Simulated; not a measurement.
**AlCl (SMILES [Al][Cl]): levels of theory compared**

Aim: a comparison of 6 runs (HF/3-21G, HF/def2-SVP, B3LYP/6-31G*, PBE0/def2-SVP, MP2/6-311G**, CCSD(T)/6-31+G*) of AlCl. 

Program for the calculation: unnamed code.

6 further runs of the same task are left out: 1 that didn't finish, 5 set aside as unsound or not needed.

**Experimental background.**

For the free AlCl molecule, ultraviolet absorption in laser-ablated gas cooled by helium puts the A¹Π(v′=0) ← X¹Σ⁺(v=0) Q branch of Al³⁵Cl, a peak of overlapping lines, at 38237.4877 ± 0.0005 cm⁻¹ [1]. Laser-induced fluorescence in a cryogenic buffer-gas beam used the same Q transitions, at a nominal wavelength of 261.5 nm [2]. A Dunham fit to the absorption data, which cover only the 0–0 and 1–1 bands, gives a minimum-to-minimum energy Tₑ of 38253.22 ± 0.02 cm⁻¹ [1]. The Q-branch peak lies about 16 cm⁻¹ below this, chiefly because the zero-point energy is smaller in the A state.

For the A state, the fit gives harmonic frequencies ωₑ of 452.54 ± 0.05 cm⁻¹ (Al³⁵Cl) and 447.19 ± 0.05 cm⁻¹ (Al³⁷Cl) [1]; anharmonicity puts the fundamentals about 11 cm⁻¹ lower. The rotational constants Bₑ are 0.24535 ± 0.00002 and 0.23958 ± 0.00002 cm⁻¹, respectively [1]. The equilibrium bond length is reported as 2.1220 Å [1], but Bₑ implies a bond about 0.002 Å longer, so the third decimal is doubtful.

For the a³Π₁ state, two experimental Tₑ values quoted from earlier work are 24593.84 and 24855.46 cm⁻¹ [1]. Their difference is close to the zero-point energy of the triplet state, so the higher value may refer to its v=0 level, counted from the ground-state minimum, rather than to its own minimum. The same two experiments give a³Π₁–a³Π₀ splittings of 65.84 and 62.36 cm⁻¹, and a³Π₂–a³Π₁ splittings of 64.16 and 64.29 cm⁻¹ [1]; the spread is thus much larger for the lower interval.

Sources

[1] "Spectroscopy on the $A^1\Pi \leftarrow X^1\Sigma^+$ Transition of Buffer-Gas Cooled AlCl" (2021, arXiv:2105.01211)
[2] "Low Duty Cycle Pulsed UV Technique for Spectroscopy of Aluminum Monochloride" (2024, arXiv:2406.03483)

The runs below aren't set against these values.

## 1. The structure to begin with

AlCl has 2 atoms, charge 0, and is taken as a singlet. SMILES: `[Al][Cl]`. Geometry: the measured bond length.

Bond lengths: Al1–Cl2 2.130 Å.

## 2. Energy and gradient at HF/3-21G (run 1)

job.yaml reads:

```yaml
crystal:
  periodic: [false, false, false]
  atoms:
    - {symbol: Al, position_ang: [0.000000, 0.000000, 0.000000]}
    - {symbol: Cl, position_ang: [0.000000, 0.000000, 2.130113]}
basis:
  gaussian: {orbitals: 3-21G.json}
accuracy: high
hamiltonian: {xc: hf}
output: {forces: true, orbitals: {seedname: orbitals}}
```

The basis set 3-21G is read from a file made from the Basis Set Exchange's data (not shown).

Command:

```console
dft run job.yaml --threads 1 --pin off --max-ram 2610MiB --events-out events.jsonl --progress --plain --runs-dir runs
```

Log:

```text
Warning: RAYON_NUM_THREADS=1 ignored (pool sized by the plan → 1); use --threads N
Functional definition: HF
  name "HF"
  exchange = exact_x
  correlation = 0
515 factors; integrals over basis functions are off by at most 3.2e-9 eV
mean field evaluation 1: about -18991.6901 eV, gradient 1.2e1 eV
mean field evaluation 2: about -18991.6919 eV, gradient 1.2e1 eV
mean field evaluation 4: about -18992.2863 eV, gradient 5.3e-1 eV
mean field evaluation 8: about -18992.2892 eV, gradient 3.1e-4 eV
mean field -18992.28923284 eV, -697.9537558709 hartree, gradient 2.4e-8 eV, S^2 0.000000; 0 other end points of the search recorded, 0 dependent functions left out
the calculation of the forces begins
reference -18992.28923284 eV, -697.9537558709 hartree; 15, 15 occupied and 11, 11 virtual orbitals, 515 factors
Total energy: -18992.28923284 eV, -697.9537558709 hartree
Atom 0 at     0.000000     0.000000     0.000000 Å, force    -0.000000     0.000000    -2.037925 eV/Å
Atom 1 at     0.000000     0.000000     2.130113 Å, force     0.000000     0.000000     2.037925 eV/Å
Dipole moment:    -0.000000    -0.000000    -0.535477 e Å
```

Run time: 0.22 s. Hardware: 1 thread of AMD EPYC 7R13 (Zen 3), shared host.

## 3. Energy and gradient at HF/def2-SVP (run 2)

in.yaml reads:

```yaml
crystal:
  periodic: [false, false, false]
  atoms:
    - symbol: Al
      position_ang: [0.000000, 0.000000, 0.000000]
    - symbol: Cl
      position_ang: [0.000000, 0.000000, 2.130113]
basis:
  gaussian:
    orbitals: def2-SVP
hamiltonian:
  xc: hf
accuracy: high
output: {forces: true, orbitals: {seedname: orbitals}}
```

Command:

```console
dft run in.yaml --threads 1 --pin off --max-ram 2610MiB --events-out events.jsonl --progress --plain --runs-dir runs
```

Log:

```text
Warning: RAYON_NUM_THREADS=1 ignored (pool sized by the plan → 1); use --threads N
[... 4 set-up lines as earlier in the session ...]
571 factors; integrals over basis functions are off by at most 4.1e-9 eV
mean field evaluation 1: about -19081.4990 eV, gradient 1.2e1 eV
mean field evaluation 2: about -19081.5020 eV, gradient 1.2e1 eV
mean field evaluation 4: about -19082.1240 eV, gradient 8.0e-1 eV
mean field evaluation 8: about -19082.1298 eV, gradient 3.7e-4 eV
mean field -19082.12975471 eV, -701.2553341534 hartree, gradient 2.6e-8 eV, S^2 0.000000; 0 other end points of the search recorded, 0 dependent functions left out
the calculation of the forces begins
reference -19082.12975471 eV, -701.2553341534 hartree; 15, 15 occupied and 21, 21 virtual orbitals, 571 factors
Total energy: -19082.12975471 eV, -701.2553341534 hartree
Atom 0 at     0.000000     0.000000     0.000000 Å, force    -0.000000     0.000000    -0.255669 eV/Å
Atom 1 at     0.000000     0.000000     2.130113 Å, force     0.000000    -0.000000     0.255669 eV/Å
Dipole moment:    -0.000000     0.000000    -0.269113 e Å
```

It took 0.26 s on 1 thread of AMD EPYC 7R13 (Zen 3), shared host.

Runs 3 to 5 aren't shown in full; the table further down has their settings and results.

## 4. Energy and gradient at CCSD(T)/6-31+G(d) (spherical functions) (run 6)

input.yaml reads:

```yaml
basis:
  gaussian: {orbitals: 6-31+G_st_-spherical.json}
crystal:
  periodic: [false, false, false]
  atoms:
    - {symbol: Al, position_ang: [0.000000, 0.000000, 0.000000]}
    - {symbol: Cl, position_ang: [0.000000, 0.000000, 2.130113]}
correlation: {method: ccsd_t, frozen_orbitals: {Al: 5, Cl: 5}}
accuracy: high
scf: {omitted_lower_state_checks: [cluster_reference, increment]}
output: {forces: true, orbitals: {seedname: orbitals}}
```

The basis set 6-31+G* is read from a file made from the Basis Set Exchange's data (not shown).

Command:

```console
dft run input.yaml --threads 1 --pin off --max-ram 2610MiB --events-out events.jsonl --progress --plain --runs-dir runs
```

Log:

```text
Warning: RAYON_NUM_THREADS=1 ignored (pool sized by the plan → 1); use --threads N
[... 11 lines left out ...]
10 core orbitals not correlated: weight in the atoms' cores, before any rotation towards them, 1.000 or more for the frozen orbitals, at most 0.000 for the correlated occupied ones
[... 26 lines left out ...]
Total energy: -19092.82158312 eV, -701.6482516003 hartree
[... 2 lines left out ...]
Dipole moment:     0.000000     0.000000    -0.373428 e Å
Checks for a lower state left out: cluster_reference, increment
```

Run time: 1.5 s. Hardware: 1 thread of AMD EPYC 7R13 (Zen 3), shared host; peak memory 0.13 GiB.

## 5. The series

```
run                                  level  frozen core orbitals  energy (Eh)  dipole moment (D)  HOMO energy (eV)  LUMO energy (eV)  wall time
  1                               HF/3-21G                     –  -697.953756               2.57             -9.18              0.76     0.22 s
  2                            HF/def2-SVP                     –  -701.255334               1.29             -8.90              1.17     0.26 s
  3     B3LYP/6-31G* (spherical functions)                     –  -702.682048               1.57             -6.83             -1.79      1.3 s
  4                          PBE0/def2-SVP                     –  -702.191729               1.16             -6.90             -1.54     0.91 s
  5                           MP2/6-311G**                    10  -701.669265               1.80             -9.08              0.73     0.87 s
  6  CCSD(T)/6-31+G* (spherical functions)                    10  -701.648252               1.79             -9.06              0.61      1.5 s
```

## 6. Summary of results

| quantity | value |
| --- | --- |
| run 6: total energy | -701.64825 Eh |
| run 6: dipole moment (correlated density) | 1.79 D |
| run 6: HOMO energy (Hartree–Fock orbitals) | -9.06 eV |
| run 6: LUMO energy (Hartree–Fock orbitals) | 0.61 eV |
| run 6: HOMO–LUMO gap (Hartree–Fock orbitals) | 9.67 eV |
| run 6: correlation energy (10 core orbitals frozen) | -200.1 mEh |
| run 6: (T) correction | -5.03 mEh |
| run 6: T1 diagnostic | 0.014 |
| run 6: largest force on an atom | 0.179 eV/Å |

In words: The dipole moment (its size) runs from 1.16 D (PBE0/def2-SVP) to 2.57 D (HF/3-21G). The two ends differ in method and basis. Over runs 1, 2, 3, 4 the HOMO–LUMO gap runs from 5.04 eV (B3LYP/6-31G*) to 10.07 eV (HF/def2-SVP). Totals of different functionals can't be ranked against each other. All runs together took 5 s, the longest 1.5 s.
